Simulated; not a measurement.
# LiNH (quartet): the correlation ladder at angle Li2–N1–H3 = 90.8°, 6-31G

Aim: climb from Hartree-Fock through coupled cluster and multireference methods for LiNH (quartet) at one geometry and basis, and see what each rung misses.

Program: an electronic-structure code, Gaussian basis. Level of theory: 6-31G, core rule «outside noble gas», up to 2 orbitals frozen. These are calculated values, not measurements.

Plan: UHF; CCSD(T) on ROHF; CCSD(T) on UHF; BCCD(T) on ROHF; CISD as a restricted active space (open shells left free, so some higher excitations enter); CCSDT(Q) on ROHF; CCSDT(Q) on UHF; CCSDTQ on ROHF; CCSDTQ on UHF; CASSCF and MRCISD+Q, 5 electrons in 5 orbitals; CASSCF and NEVPT2, 5 electrons in 5 orbitals; Full CI.

24 further runs of the same task are left out: 14 for a known fault of the program, 5 that didn't finish, 5 set aside as unsound or not needed. Runs told in other sessions of the task aren't counted.

## 1. The geometry

The geometry derives from a PBE0/def2-TZVP stationary point (not a proven minimum). One angle is set to the value named; bond lengths are kept.

3 atoms, charge 0, spin multiplicity 4.

Atoms are counted from 1 here; the program's logs count them from 0.

Bond lengths: N1–Li2 2.110 Å, N1–H3 1.035 Å. Angles: Li2–N1–H3 90.8°.

Geometry (Å):

| atom | x (Å) | y (Å) | z (Å) |
| --- | --- | --- | --- |
| N1 | -0.5017 | 0.0000 | 0.4411 |
| Li2 | 0.9798 | 0.0000 | -1.0612 |
| H3 | 0.2252 | 0.0000 | 1.1783 |

In the tables R marks a restricted open-shell determinant and U an unrestricted one; 'pair' is the active space of 5 electrons in 5 orbitals; energies count from the table's Hartree-Fock row.

## 2. UHF

Input file in.yaml:

```yaml
crystal:
  periodic: [false, false, false]
  atoms:
    - {symbol: N, position_ang: [-0.501721, 0.000000, 0.441093]}
    - {symbol: Li, position_ang: [0.979751, 0.000000, -1.061211]}
    - {symbol: H, position_ang: [0.225218, 0.000000, 1.178253]}
basis:
  gaussian: {orbitals: 6-31G}
magnetization: {spin_polarized: true, initial_magnetization: 3}
hamiltonian: {xc: hf}
output: {orbitals: {seedname: orbitals}}
```

Command:

```bash
$ dft run in.yaml --threads 1 --pin off --events-out ev --progress --plain --max-ram 2393MiB
```

The program printed:

```text
Functional definition: HF
  name "HF"
  cite "Fock, Z. Phys. 61, 126 (1930) doi:10.1007/BF01340294"
  parent pbe
  exchange = exact_x
  correlation = 0
290 factors; integrals over basis functions are off by at most 2.7e-4 eV
mean field evaluation 1: about -1696.4711 eV, gradient 6.9e0 eV
mean field evaluation 2: about -1696.4791 eV, gradient 6.9e0 eV
mean field evaluation 4: about -1696.9990 eV, gradient 6.4e-1 eV
mean field evaluation 8: about -1697.0209 eV, gradient 9.6e-3 eV
mean field evaluation 16: about -1682.5867 eV, gradient 1.4e1 eV
mean field evaluation 32: about -1685.5555 eV, gradient 1.0e1 eV
mean field -1697.02085201 eV, -62.3643660294 hartree, gradient 8.4e-6 eV, S^2 3.763174; 0 other end points of the search recorded, 0 dependent functions left out
reference -1697.02085201 eV, -62.3643660294 hartree; 7, 4 occupied and 13, 16 virtual orbitals, 290 factors
Total energy: -1697.02085201 eV, -62.3643660294 hartree
```

Run time: 0.09 s. Hardware: 1 thread of AMD EPYC 9B45, shared host.

From the report: ⟨S²⟩ of the determinant 3.763 (pure quartet: 3.75).

## 3. CCSD(T) on ROHF

Changes to in.yaml since step 2:

```diff
@@ -8,4 +8,3 @@
   gaussian: {orbitals: 6-31G}
-magnetization: {spin_polarized: true, initial_magnetization: 3}
-hamiltonian: {xc: hf}
-output: {orbitals: {seedname: orbitals}}
+magnetization: {spin_polarized: false, initial_magnetization: 3}
+correlation: {method: ccsd_t, electrons: outside_noble_gas}
```

Same command.

The program printed, cut to the lines that bear on the results:

```text
Functional definition: HF
  name "HF"
  cite "Fock, Z. Phys. 61, 126 (1930) doi:10.1007/BF01340294"
  parent pbe
[...]
290 factors; integrals over basis functions are off by at most 2.7e-4 eV
[...]
mean field -1696.89601788 eV, -62.3597784596 hartree, gradient 4.7e-6 eV, S^2 3.750000; 3 other end points of the search recorded, 0 dependent functions left out
[...]
determinant -1696.89601788 eV, -62.3597784596 hartree, with singles and doubles -1698.97250144 eV, -62.4360878231 hartree
determinant -1695.20919791 eV, -62.2977889692 hartree, with singles and doubles -1697.29441304 eV, -62.3744192119 hartree
determinant -1695.14788704 eV, -62.2955358361 hartree, with singles and doubles -1697.21825032 eV, -62.3716202833 hartree
determinant -1694.20106983 eV, -62.2607409455 hartree, with singles and doubles -1696.35852405 eV, -62.3400259259 hartree
2 core orbitals not correlated: weight in the atoms' cores, before any rotation towards them, 1.000 or more for the frozen orbitals, at most 0.000 for the correlated occupied ones
reference -1696.89601788 eV, -62.3597784596 hartree; 5, 2 occupied and 13, 16 virtual orbitals, 290 factors
second order -1.61194263 eV of doubles, -0.06519443 eV of singles
cycle   1  -2.07645751 eV  change    2.6e-5 eV  update   4.4e-4
[...]
cycle   8  -2.07659906 eV  change    7.4e-6 eV  update   2.5e-6
perturbative correction -0.01862294 eV, -0.0006843806 hartree
Total energy: -1698.99123989 eV, -62.4367764482 hartree
```

Run time: 0.33 s. Hardware: 1 thread of AMD EPYC 9B45, shared host.

From the report: correlation -2.0952 eV; T1 0.020; largest double amplitude 0.04.

## 4. CCSD(T) on UHF

Changes to in.yaml since step 3:

```diff
@@ -8,3 +8,3 @@
   gaussian: {orbitals: 6-31G}
-magnetization: {spin_polarized: false, initial_magnetization: 3}
+magnetization: {spin_polarized: true, initial_magnetization: 3}
 correlation: {method: ccsd_t, electrons: outside_noble_gas}
```

Launched as before.

The program printed, cut to the lines that bear on the results:

```text
Functional definition: HF
  name "HF"
  cite "Fock, Z. Phys. 61, 126 (1930) doi:10.1007/BF01340294"
  parent pbe
[...]
290 factors; integrals over basis functions are off by at most 2.7e-4 eV
[...]
mean field -1697.02085201 eV, -62.3643660294 hartree, gradient 5.7e-6 eV, S^2 3.763174; 9 other end points of the search recorded, 0 dependent functions left out
determinant -1697.02085201 eV, -62.3643660294 hartree, with singles and doubles -1698.97348265 eV, -62.4361238817 hartree
determinant -1695.33808211 eV, -62.3025253761 hartree, with singles and doubles -1697.29517860 eV, -62.3744473457 hartree
determinant -1695.27088899 eV, -62.3000560747 hartree, with singles and doubles -1697.21957982 eV, -62.3716691416 hartree
determinant -1694.30642972 eV, -62.2646128502 hartree, with singles and doubles -1696.35990864 eV, -62.3400768085 hartree
determinant -1693.64199095 eV, -62.2401951757 hartree, with singles and doubles -1695.60891864 eV, -62.3124784349 hartree
determinant -1693.18244608 eV, -62.2233072131 hartree, with singles and doubles -1695.12503546 eV, -62.2946960561 hartree
determinant -1691.32382000 eV, -62.1550039647 hartree, with singles and doubles -1693.23034319 eV, -62.2250673994 hartree
2 core orbitals not correlated: weight in the atoms' cores, before any rotation towards them, 1.000 or more for the frozen orbitals, at most 0.000 for the correlated occupied ones
reference -1697.02085201 eV, -62.3643660294 hartree; 5, 2 occupied and 13, 16 virtual orbitals, 290 factors
second order -1.58398620 eV of doubles, -0.00000000 eV of singles
cycle   1  -1.95258014 eV  change    5.0e-5 eV  update   4.5e-4
[...]
cycle   9  -1.95268092 eV  change   -5.7e-8 eV  update   9.9e-7
perturbative correction -0.01860211 eV, -0.0006836148 hartree
Total energy: -1698.99213503 eV, -62.4368093443 hartree
```

Wall time 0.39 s (1 thread of AMD EPYC 9B45, shared host).

From the report: ⟨S²⟩ of the determinant 3.763 (pure quartet: 3.75); correlation -1.9713 eV; T1 0.012; largest double amplitude 0.04.

## 5. BCCD(T) on ROHF

Changes to in.yaml since step 4:

```diff
@@ -8,3 +8,3 @@
   gaussian: {orbitals: 6-31G}
-magnetization: {spin_polarized: true, initial_magnetization: 3}
-correlation: {method: ccsd_t, electrons: outside_noble_gas}
+magnetization: {spin_polarized: false, initial_magnetization: 3}
+correlation: {method: bccd_t, electrons: outside_noble_gas}
```

Same command.

The program printed, cut to the lines that bear on the results:

```text
Functional definition: HF
  name "HF"
  cite "Fock, Z. Phys. 61, 126 (1930) doi:10.1007/BF01340294"
  parent pbe
[...]
290 factors; integrals over basis functions are off by at most 2.7e-4 eV
[...]
mean field -1696.89601788 eV, -62.3597784596 hartree, gradient 4.7e-6 eV, S^2 3.750000; 3 other end points of the search recorded, 0 dependent functions left out
[...]
determinant -1696.89601788 eV, -62.3597784596 hartree, with singles and doubles -1698.97250144 eV, -62.4360878231 hartree
determinant -1695.20919791 eV, -62.2977889692 hartree, with singles and doubles -1697.29441304 eV, -62.3744192119 hartree
determinant -1695.14788704 eV, -62.2955358361 hartree, with singles and doubles -1697.21825032 eV, -62.3716202833 hartree
determinant -1694.20106983 eV, -62.2607409455 hartree, with singles and doubles -1696.35852405 eV, -62.3400259259 hartree
2 core orbitals not correlated: weight in the atoms' cores, before any rotation towards them, 1.000 or more for the frozen orbitals, at most 0.000 for the correlated occupied ones
reference -1696.89601788 eV, -62.3597784596 hartree; 5, 2 occupied and 13, 16 virtual orbitals, 290 factors
second order -1.61194263 eV of doubles, -0.06519443 eV of singles
cycle   1  -2.07572737 eV  change    7.6e-4 eV  update   3.4e-3
[...]
cycle   8  -2.07403817 eV  change   -8.8e-7 eV  update   5.2e-6
perturbative correction -0.02080791 eV, -0.0007646765 hartree
Total energy: -1698.99086395 eV, -62.4367626329 hartree
```

Run time: 0.3 s. Hardware: 1 thread of AMD EPYC 9B45, shared host.

From the report: correlation -2.0948 eV; largest double amplitude 0.04.

## 6. CISD as a restricted active space (open shells left free, so some higher excitations enter)

Changes to in.yaml since step 5:

```diff
@@ -9,2 +9,2 @@
 magnetization: {spin_polarized: false, initial_magnetization: 3}
-correlation: {method: bccd_t, electrons: outside_noble_gas}
+correlation: {active_space: {ras: {orbitals: [2, 3, 13], electrons: 7, max_holes: 2, max_particles: 2}, fixed_orbitals: true}}
```

Same command.

The program printed:

```text
Functional definition: HF
  name "HF"
  cite "Fock, Z. Phys. 61, 126 (1930) doi:10.1007/BF01340294"
  parent pbe
  exchange = exact_x
  correlation = 0
290 factors; integrals over basis functions are off by at most 2.7e-4 eV
mean field evaluation 1: about -1696.3317 eV, gradient 9.1e0 eV
mean field evaluation 2: about -1696.3409 eV, gradient 9.1e0 eV
mean field evaluation 4: about -1696.8811 eV, gradient 9.7e-1 eV
mean field evaluation 8: about -1696.8960 eV, gradient 2.7e-3 eV
mean field -1696.89601788 eV, -62.3597784596 hartree, gradient 4.7e-6 eV, S^2 3.750000; 0 other end points of the search recorded, 0 dependent functions left out
reference -1696.89601788 eV, -62.3597784596 hartree; 7, 4 occupied and 13, 16 virtual orbitals, 290 factors
state -1698.93355735 eV, -62.4346566541 hartree
Total energy: -1698.93355735 eV, -62.4346566541 hartree
```

Run time: 0.21 s. Hardware: 1 thread of AMD EPYC 9B45, shared host.

From the report: 5,080 determinants.

## 7. CCSDT(Q) on ROHF

Changes to in.yaml since step 6:

```diff
@@ -9,2 +9,2 @@
 magnetization: {spin_polarized: false, initial_magnetization: 3}
-correlation: {active_space: {ras: {orbitals: [2, 3, 13], electrons: 7, max_holes: 2, max_particles: 2}, fixed_orbitals: true}}
+correlation: {method: ccsdt_q, electrons: outside_noble_gas}
```

Launched as before.

The program printed, cut to the lines that bear on the results:

```text
Functional definition: HF
  name "HF"
  cite "Fock, Z. Phys. 61, 126 (1930) doi:10.1007/BF01340294"
  parent pbe
[...]
446 factors; integrals over basis functions are off by at most 2.2e-7 eV
[...]
mean field -1696.89601855 eV, -62.3597784842 hartree, gradient 4.7e-6 eV, S^2 3.750000; 3 other end points of the search recorded, 0 dependent functions left out
[...]
determinant -1696.89601855 eV, -62.3597784842 hartree, with singles and doubles -1698.97250109 eV, -62.4360878102 hartree
determinant -1695.20920694 eV, -62.2977893010 hartree, with singles and doubles -1697.29442033 eV, -62.3744194795 hartree
determinant -1695.14791985 eV, -62.2955370421 hartree, with singles and doubles -1697.21828048 eV, -62.3716213919 hartree
determinant -1694.20117956 eV, -62.2607449780 hartree, with singles and doubles -1696.35862740 eV, -62.3400297237 hartree
2 core orbitals not correlated: weight in the atoms' cores, before any rotation towards them, 1.000 or more for the frozen orbitals, at most 0.000 for the correlated occupied ones
reference -1696.89601855 eV, -62.3597784842 hartree; 5, 2 occupied and 13, 16 virtual orbitals, 446 factors
second order -1.61196056 eV of doubles, -0.06519323 eV of singles
cycle   1  -1.94623768 eV  change   -2.7e-1 eV  update   4.1e-2
[...]
cycle  16  -2.10025979 eV  change    3.9e-7 eV  update   8.3e-7
perturbative correction -0.00232608 eV, -0.0000854820 hartree
Total energy: -1698.99860442 eV, -62.4370470898 hartree
```

Run time: 1.1 s. Hardware: 1 thread of AMD EPYC 9B45, shared host.

From the report: correlation -2.1026 eV; T1 0.020; largest double amplitude 0.04.

## 8. CCSDT(Q) on UHF

Changes to in.yaml since step 7:

```diff
@@ -8,3 +8,3 @@
   gaussian: {orbitals: 6-31G}
-magnetization: {spin_polarized: false, initial_magnetization: 3}
+magnetization: {spin_polarized: true, initial_magnetization: 3}
 correlation: {method: ccsdt_q, electrons: outside_noble_gas}
```

Same command.

The program printed, cut to the lines that bear on the results:

```text
Functional definition: HF
  name "HF"
  cite "Fock, Z. Phys. 61, 126 (1930) doi:10.1007/BF01340294"
  parent pbe
[...]
446 factors; integrals over basis functions are off by at most 2.2e-7 eV
[...]
mean field -1697.02084965 eV, -62.3643659427 hartree, gradient 5.7e-6 eV, S^2 3.763174; 9 other end points of the search recorded, 0 dependent functions left out
determinant -1697.02084965 eV, -62.3643659427 hartree, with singles and doubles -1698.97348249 eV, -62.4361238760 hartree
determinant -1695.33808742 eV, -62.3025255712 hartree, with singles and doubles -1697.29518621 eV, -62.3744476252 hartree
determinant -1695.27091737 eV, -62.3000571173 hartree, with singles and doubles -1697.21961007 eV, -62.3716702534 hartree
determinant -1694.30653407 eV, -62.2646166849 hartree, with singles and doubles -1696.36001251 eV, -62.3400806255 hartree
determinant -1693.64201966 eV, -62.2401962308 hartree, with singles and doubles -1695.60895540 eV, -62.3124797861 hartree
determinant -1693.18247177 eV, -62.2233081571 hartree, with singles and doubles -1695.12507069 eV, -62.2946973508 hartree
determinant -1691.32388005 eV, -62.1550061713 hartree, with singles and doubles -1693.23040983 eV, -62.2250698485 hartree
2 core orbitals not correlated: weight in the atoms' cores, before any rotation towards them, 1.000 or more for the frozen orbitals, at most 0.000 for the correlated occupied ones
reference -1697.02084965 eV, -62.3643659427 hartree; 5, 2 occupied and 13, 16 virtual orbitals, 446 factors
second order -1.58400374 eV of doubles, -0.00000000 eV of singles
cycle   1  -1.82660012 eV  change   -2.4e-1 eV  update   3.9e-2
[...]
cycle  17  -1.97640213 eV  change    9.7e-8 eV  update   5.4e-7
perturbative correction -0.00234053 eV, -0.0000860128 hartree
Total energy: -1698.99959231 eV, -62.4370833941 hartree
```

It took 1.1 s on 1 thread of AMD EPYC 9B45, shared host.

From the report: ⟨S²⟩ of the determinant 3.763 (pure quartet: 3.75); correlation -1.9787 eV; T1 0.012; largest double amplitude 0.04.

## 9. CCSDTQ on ROHF

Changes to in.yaml since step 8:

```diff
@@ -8,3 +8,3 @@
   gaussian: {orbitals: 6-31G}
-magnetization: {spin_polarized: true, initial_magnetization: 3}
-correlation: {method: ccsdt_q, electrons: outside_noble_gas}
+magnetization: {spin_polarized: false, initial_magnetization: 3}
+correlation: {method: ccsdtq, electrons: outside_noble_gas}
```

Same command.

The program printed, cut to the lines that bear on the results:

```text
Functional definition: HF
  name "HF"
  cite "Fock, Z. Phys. 61, 126 (1930) doi:10.1007/BF01340294"
  parent pbe
[...]
446 factors; integrals over basis functions are off by at most 2.2e-7 eV
[...]
mean field -1696.89601855 eV, -62.3597784842 hartree, gradient 4.7e-6 eV, S^2 3.750000; 3 other end points of the search recorded, 0 dependent functions left out
[...]
determinant -1696.89601855 eV, -62.3597784842 hartree, with singles and doubles -1698.97250109 eV, -62.4360878102 hartree
determinant -1695.20920694 eV, -62.2977893010 hartree, with singles and doubles -1697.29442033 eV, -62.3744194795 hartree
determinant -1695.14791985 eV, -62.2955370421 hartree, with singles and doubles -1697.21828048 eV, -62.3716213919 hartree
determinant -1694.20117956 eV, -62.2607449780 hartree, with singles and doubles -1696.35862740 eV, -62.3400297237 hartree
2 core orbitals not correlated: weight in the atoms' cores, before any rotation towards them, 1.000 or more for the frozen orbitals, at most 0.000 for the correlated occupied ones
reference -1696.89601855 eV, -62.3597784842 hartree; 5, 2 occupied and 13, 16 virtual orbitals, 446 factors
second order -1.61196056 eV of doubles, -0.06519323 eV of singles
cycle   1  -1.94623768 eV  change   -2.7e-1 eV  update   4.1e-2
[...]
cycle  20  -2.10301201 eV  change   -5.8e-8 eV  update   5.5e-7
Total energy: -1698.99903055 eV, -62.4370627499 hartree
```

Run time: 8 s. Hardware: 1 thread of AMD EPYC 9B45, shared host.

From the report: correlation -2.1030 eV; T1 0.020; largest double amplitude 0.04.

## 10. CCSDTQ on UHF

Changes to in.yaml since step 9:

```diff
@@ -8,3 +8,3 @@
   gaussian: {orbitals: 6-31G}
-magnetization: {spin_polarized: false, initial_magnetization: 3}
+magnetization: {spin_polarized: true, initial_magnetization: 3}
 correlation: {method: ccsdtq, electrons: outside_noble_gas}
```

The command is unchanged.

The program printed, cut to the lines that bear on the results:

```text
Functional definition: HF
  name "HF"
  cite "Fock, Z. Phys. 61, 126 (1930) doi:10.1007/BF01340294"
  parent pbe
[...]
446 factors; integrals over basis functions are off by at most 2.2e-7 eV
[...]
mean field -1697.02084965 eV, -62.3643659427 hartree, gradient 5.7e-6 eV, S^2 3.763174; 9 other end points of the search recorded, 0 dependent functions left out
determinant -1697.02084965 eV, -62.3643659427 hartree, with singles and doubles -1698.97348249 eV, -62.4361238760 hartree
determinant -1695.33808742 eV, -62.3025255712 hartree, with singles and doubles -1697.29518621 eV, -62.3744476252 hartree
determinant -1695.27091737 eV, -62.3000571173 hartree, with singles and doubles -1697.21961007 eV, -62.3716702534 hartree
determinant -1694.30653407 eV, -62.2646166849 hartree, with singles and doubles -1696.36001251 eV, -62.3400806255 hartree
determinant -1693.64201966 eV, -62.2401962308 hartree, with singles and doubles -1695.60895540 eV, -62.3124797861 hartree
determinant -1693.18247177 eV, -62.2233081571 hartree, with singles and doubles -1695.12507069 eV, -62.2946973508 hartree
determinant -1691.32388005 eV, -62.1550061713 hartree, with singles and doubles -1693.23040983 eV, -62.2250698485 hartree
2 core orbitals not correlated: weight in the atoms' cores, before any rotation towards them, 1.000 or more for the frozen orbitals, at most 0.000 for the correlated occupied ones
reference -1697.02084965 eV, -62.3643659427 hartree; 5, 2 occupied and 13, 16 virtual orbitals, 446 factors
second order -1.58400374 eV of doubles, -0.00000000 eV of singles
cycle   1  -1.82660012 eV  change   -2.4e-1 eV  update   3.9e-2
[...]
cycle  20  -1.97914080 eV  change   -7.3e-8 eV  update   6.8e-7
Total energy: -1698.99999045 eV, -62.4370980255 hartree
```

Run time: 8 s. Hardware: 1 thread of AMD EPYC 9B45, shared host.

From the report: ⟨S²⟩ of the determinant 3.763 (pure quartet: 3.75); correlation -1.9791 eV; T1 0.012; largest double amplitude 0.04.

## 11. CASSCF and MRCISD+Q, 5 electrons in 5 orbitals

Changes to in.yaml since step 10:

```diff
@@ -8,3 +8,3 @@
   gaussian: {orbitals: 6-31G}
-magnetization: {spin_polarized: true, initial_magnetization: 3}
-correlation: {method: ccsdtq, electrons: outside_noble_gas}
+magnetization: {spin_polarized: false, initial_magnetization: 3}
+correlation: {method: fic_mrcisd_q, electrons: outside_noble_gas, active_space: {window: {electrons: 5, orbitals: 5}}}
```

Launched as before.

The program printed, cut to the lines that bear on the results:

```text
Functional definition: HF
  name "HF"
  cite "Fock, Z. Phys. 61, 126 (1930) doi:10.1007/BF01340294"
  parent pbe
[...]
290 factors; integrals over basis functions are off by at most 2.7e-4 eV
[...]
mean field -1696.89601788 eV, -62.3597784596 hartree, gradient 4.7e-6 eV, S^2 3.750000; 0 other end points of the search recorded, 0 dependent functions left out
reference -1696.89601788 eV, -62.3597784596 hartree; 7, 4 occupied and 13, 16 virtual orbitals, 290 factors
state -1697.55135522 eV, -62.3838616626 hartree
contracted CI cycle   1: correlation 0.00000000 eV, 0.0000000000 hartree, residual 9.80e0 eV
contracted CI cycle   2: correlation -1.32240851 eV, -0.0485976162 hartree, residual 2.03e0 eV
contracted CI cycle   3: correlation -1.39344895 eV, -0.0512083043 hartree, residual 5.61e-1 eV
contracted CI cycle   4: correlation -1.40041635 eV, -0.0514643517 hartree, residual 2.29e-1 eV
contracted CI cycle   5: correlation -1.40163732 eV, -0.0515092215 hartree, residual 1.02e-1 eV
contracted CI cycle   6: correlation -1.40186881 eV, -0.0515177287 hartree, residual 3.87e-2 eV
contracted CI cycle   7: correlation -1.40190644 eV, -0.0515191113 hartree, residual 1.68e-2 eV
contracted CI cycle   8: correlation -1.40191316 eV, -0.0515193583 hartree, residual 6.73e-3 eV
contracted CI cycle   9: correlation -1.40191421 eV, -0.0515193971 hartree, residual 2.72e-3 eV
contracted CI cycle  10: correlation -1.40191437 eV, -0.0515194029 hartree, residual 1.04e-3 eV
state -1697.55135522 eV, -62.3838616626 hartree; corrected -1698.98904190 eV, -62.4366956737 hartree
Total energy: -1698.98904190 eV, -62.4366956737 hartree
```

Run time: 0.3 s. Hardware: 1 thread of AMD EPYC 9B45, shared host.

From the report: 17 determinants; active occupations 1.97, 1.00, 1.00, 1.00, 0.03.

(Part 1 of 2 ends here.)
